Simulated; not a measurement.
With r²SCAN (plane waves, PAW), ZnSiP2 in the chalcopyrite structure (I-42d) relaxes to a = 5.377 Å, c = 10.466 Å. Zn has 4 nearest neighbours from 2.36 Å (tetrahedral); Si has 4 nearest neighbours from 2.26 Å (tetrahedral); P has 4 nearest neighbours from 2.26 Å (tetrahedral). Its formation energy from the elements is -0.40 eV/atom, with no fitted shifts.

The Kohn–Sham gap is 1.55 eV (direct). The valence maximum lies at Γ and the conduction minimum at Γ. HSE06 on the same cell gives 1.98 eV. The electron mass is 0.25, 0.25, 1.3 mₑ (principal values). The hole mass is 0.18, 0.38, 0.38 mₑ (principal values).

The bulk modulus is 935 kbar.

Measured, for comparison: gap (eV) 2.10 [single crystal, optical; temperature not stated; as given in Aaron D. Martinez, Emily L. Warren, Prashun Gorai et al., Energy & Environmental Science (2015), arXiv:1506.05371] against 1.55; HSE06 1.98; a (Å) 5.399 [room temperature; 293 K; as given in Aaron D. Martinez, Emily L. Warren, Prashun Gorai et al., Energy & Environmental Science (2015), arXiv:1506.05371] against 5.377; c (Å) 10.450 [room temperature; 293 K; as given in Aaron D. Martinez, Emily L. Warren, Prashun Gorai et al., Energy & Environmental Science (2015), arXiv:1506.05371] against 10.466. The calculation is for a static lattice.

Symmetry was held in the r²SCAN relaxation. The references are the lowest solids computed at this level, not always the standard phases.

Potentials: the later of the program's two PAW sets.
